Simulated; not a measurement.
# SiCN (quartet): trial inputs and their diagnosis

3 inputs are run for SiCN (quartet) as typed; the log has to tell whether the result can be used and what must change.

The runs use an electronic-structure code, Gaussian basis; the settings change from run to run.

15 further runs of the same task are left out: 4 that didn't finish, 11 set aside as unsound or not needed.

### 1 The geometry

The geometry is a PBE0/def2-TZVP stationary point (not a proven minimum) of the parent state, kept for this charge and spin.

3 atoms, charge 0, spin multiplicity 4.

Atoms are counted from 1 here; the program's logs count them from 0.

Bond lengths: N1–C2 1.163 Å, C2–Si3 1.842 Å. Angles: N1–C2–Si3 180.0°.

### 2 Try 1

in.yaml reads:

```yaml
crystal:
  periodic: [false, false, false]
  atoms:
    - {symbol: N, position_ang: [0.000000, 0.000000, -1.389100]}
    - {symbol: C, position_ang: [0.000000, 0.000000, -0.226600]}
    - {symbol: Si, position_ang: [0.000000, 0.000000, 1.615700]}
basis:
  gaussian: {orbitals: 6-31G}
magnetization: {spin_polarized: false, initial_magnetization: 3}
correlation: {method: mp2, frozen_orbitals: {"N": 20}}
```

On the command line:

```console
dft run in.yaml --threads 1 --pin off --events-out ev --progress --plain --max-ram 2393MiB
```

The log of the run:

```text
Functional definition: HF
  name "HF"
  cite "Fock, Z. Phys. 61, 126 (1930) doi:10.1007/BF01340294"
  parent pbe
  exchange = exact_x
  correlation = 0
Error: "frozen_orbitals" has no count for C
```

Wall time 0.03 s (1 thread of Arm Neoverse V1, shared host).

**Diagnosis.** The run was refused. The frozen-orbital counts are incomplete or too large. Cure: leave frozen_orbitals out, or give each element a count that its core has.

### 3 Try 2

in.yaml reads:

```yaml
crystal:
  periodic: [false, false, false]
  atoms:
    - {symbol: N, position_ang: [0.000000, 0.000000, -1.389100]}
    - {symbol: C, position_ang: [0.000000, 0.000000, -0.226600]}
    - {symbol: Si, position_ang: [0.000000, 0.000000, 1.615700]}
basis:
  gaussian: {orbitals: cc-pVDZ}
magnetization: {spin_polarized: false, initial_magnetization: 3}
correlation: {method: sc_nevpt2, electrons: outside_noble_gas, active_space: {window: {electrons: 5, orbitals: 5}, states: [{multiplicity: 4, weights: [1, 1]}], root: 5}}
```

Launched as before.

The log of the run:

```text
Error: the active space averages no state 5, counted from zero
```

Wall time 0.03 s (1 thread of Arm Neoverse V1, shared host).

What is wrong: The run was refused. The root asked for lies beyond the states averaged. Cure: average more states or name a lower root.

### 4 Try 3

in.yaml reads:

```yaml
crystal:
  periodic: [false, false, false]
  atoms:
    - {symbol: N, position_ang: [0.000000, 0.000000, -1.389100]}
    - {symbol: C, position_ang: [0.000000, 0.000000, -0.226600]}
    - {symbol: Si, position_ang: [0.000000, 0.000000, 1.615700]}
basis:
  gaussian: {orbitals: cc-pVDZ}
magnetization: {spin_polarized: false, initial_magnetization: 3}
correlation: {method: sc_nevpt2, electrons: outside_noble_gas}
scf: {lower_state_search: off}
output: {forces: true}
```

Same command.

The log of the run:

```text
Error: this correlation method needs an active space: name one as the reference
```

Run time: 0.03 s. Hardware: 1 thread of Arm Neoverse V1, shared host.

Diagnosis: The run was refused. This method needs an active space and has none. To mend it, add an active_space block.

### 5 Summary

| try | level | ended | cause | time |
| --- | --- | --- | --- | --- |
| 1 | MP2 on ROHF/6-31G | refused | the frozen-orbital counts are incomplete or too large | 0.03 s |
| 2 | NEVPT2(5,5)/cc-pVDZ | refused | the root asked for lies beyond the states averaged | 0.03 s |
| 3 | 'sc_nevpt2'/cc-pVDZ | refused | this method needs an active space and has none | 0.03 s |

3 refused.
